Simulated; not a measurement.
A run. Input:

Input:
```yaml
crystal:
  lattice:
    - [4.8121734628, 0.0, 0.0]
    - [0.0, 4.8121734628, 0.0]
    - [0.0, 0.0, 4.8121734628]
  atoms:
    - { symbol: Ag, position: [0.75, 0.75, 0.75] }
    - { symbol: Ag, position: [0.75, 0.25, 0.25] }
    - { symbol: Ag, position: [0.25, 0.25, 0.75] }
    - { symbol: Ag, position: [0.25, 0.75, 0.25] }
    - { symbol: O, position: [0.0, 0.0, 0.0] }
    - { symbol: O, position: [0.5, 0.5, 0.5] }
kpoints:
  mp_grid: { grid: [9, 9, 9] }
basis: { xc_grid: 2 }
hamiltonian:
  xc: pbe
  pseudopotentials: { kind: paw }
scf:
  occupations: { method: gaussian, width: 0.05 }
checkpoint: { read: metal.run }
output: { bader: true, populations: true }
```

Output (shortened):

```
Pseudopotential: Ag, paw, valence charge 19
Pseudopotential: O, paw, valence charge 6
Functional definition: PBE
Crystal: 6 atoms, lattice volume = 111.436 Å³
Basis set: ecut = 420 eV, 2109 PW (Γ), exchange–correlation on 72×72×72 points (8 copies of the dense FFT grid, shifted against one another)
Bands: 53, of which v1, the nominal top of the filled ones, is band 44 counted from 1 (43 counted from 0)
Symmetry: 48 space group operations
Space group: Pn-3m (ITA 224), of the structure as read, at distance tolerance 4.8e-5 Å
k-points: 35 of 729
Stability of the state it starts from, as read at its close in the unpolarized treatment …
iter 1 solved again at ethr=1.02e-7 eV; its pass at ethr=3.10e-3 eV (dr2=8.99e-5 eV) is discarded
SCF iter   1: F=—  HF=-31492.686216 eV  |F-HF|=—  |Δ(HF+E_count)|=         —  Δρ=5.90e-7  dr2=2.72e-10  ethr=1.02e-7  ⟨swp⟩=3.0  Hψ=10724  notcnv=0
preconditioner: auto → Resta (q_TF=auto, 2.623 Å⁻¹)
SCF iter   2: F=-31492.686216 eV  HF=-31492.686216 eV  |F-HF|=3.67e-10  |Δ(HF+E_count)|=   3.22e-9  Δρ=6.93e-7  dr2=4.39e-10  ethr=1.00e-12  ⟨swp⟩=6.8  Hψ=6069  notcnv=0
SCF 1 converged in 2 iterations: F = -31492.686216 eV  dr2 = 4.39e-10
SCF converged after 2 iterations
Free energy (F): -31492.686216 eV
Harris-Foulkes:  -31492.686216 eV  (|F-HF|=3.67e-10)
Internal energy: -31492.686000 eV  (E = F + TS)
E sigma→0 (E₀):  -31492.686108 eV
Entropy (-TS):   -0.000217 eV (-0.036 meV/atom)
Fermi energy:    9.917700 eV
--- Per-component energies (eV) ---
  E_band       = -1400.855585
  E_kinetic    = 2452.732890
  E_local      = -11996.498775  (includes V_loc(G=0)·N_el)
  E_nonlocal   = 422.720645
  E_hartree    = 5280.148649
  E_xc         = -880.182315
  E_vxc        = -1118.401113  (∫ρ·V_xc dr)
  E_paw        = -15927.011613  (= ΣΔE_a)
  E_vpaw       = -1721.712861  (= ΣTr[D̂ρ^β])
  E_aug_tail   = 0.006107  (compensation charges beyond the density's cutoff)
  E_ewald      = -10844.601589
  E_smearing   = -0.000217  (= −TS)
  E_closure    =  0.000000  (closes the sum)
  Σ components = -31492.686216   (vs F -31492.686216, Δ=0.00e0)
  [band-id]    e_kinetic+e_local+e_nonlocal+2·e_hartree+e_vxc+e_vpaw+e_augmentation_tail = -1400.855808   (vs E_band -1400.855585, Δ=-2.23e-4)
--- Band table (eV; the first three rows and the last of 35) ---
  k-point 0: bands = ["-80.9216", "-80.9198", "-80.9198", "-80.9198", "-44.4975", "-44.4766", "-44.4766", "-44.4766", "-44.3952", "-44.3952", "-44.3839", "-44.3839", "-44.3839", "-44.3785", "-44.3785", "-44.3785", "-8.5351", "-7.9321", "3.5308", "3.5308", …
  k-point 1: bands = ["-80.9215", "-80.9198", "-80.9198", "-80.9198", "-44.4969", "-44.4772", "-44.4766", "-44.4766", "-44.3948", "-44.3947", "-44.3842", "-44.3838", "-44.3838", "-44.3790", "-44.3786", "-44.3786", "-8.5177", "-7.9511", "3.5696", "3.5696", …
  k-point 2: bands = ["-80.9213", "-80.9200", "-80.9198", "-80.9198", "-44.4951", "-44.4790", "-44.4765", "-44.4765", "-44.3939", "-44.3933", "-44.3852", "-44.3835", "-44.3835", "-44.3805", "-44.3790", "-44.3790", "-8.4674", "-8.0057", "3.6812", "3.6812", …
  k-point 34: bands = ["-80.9203", "-80.9202", "-80.9202", "-80.9202", "-44.4978", "-44.4770", "-44.4766", "-44.4766", "-44.3936", "-44.3936", "-44.3933", "-44.3796", "-44.3796", "-44.3793", "-44.3792", "-44.3792", "-8.4754", "-7.9713", "3.6732", "3.6732", …
--- Löwdin populations: 6 sites ---
  site symbol       q [e]
     0     Ag     18.4744
     1     Ag     18.4744
     2     Ag     18.4744
     3     Ag     18.4744
     4      O      6.9077
     5      O      6.9077
  spilling = 0.003262 (of n_electrons = 88.000000)
--- Bader charges: 6 sites ---
  site symbol  charge [e]  shift [e]
     0     Ag      0.4767     0.0000
     1     Ag      0.4767     0.0000
     2     Ag      0.4767     0.0000
     3     Ag      0.4767     0.0000
     4      O     -0.9535     0.0000
     5      O     -0.9535     0.0000
  shift: an alarm, by how much a part of what the PAW files miss would move the charge. Where it is large, compare
  with a run on PAW files of another source; a small one proves nothing
  estimated error of the sums over rays = 4.1e-4 e
```

Cost: about 80 core-seconds (a rough figure) on shared cores.

The PBE relaxation kept the symmetry of its start; of distortions, only those at the zone centre were tested. No spin polarisation was allowed. The measured gap is 1.20 eV (photoconductivity; temperature not stated; as given in Jiangang He, Cesare Franchini, Journal of Physics Condensed Matter (2017), arXiv:1706.08159), which this level misses. Spin–orbit coupling is left out wherever it is not named.

Potentials: the later of the program's two PAW sets.

The program is a plane-wave DFT code.
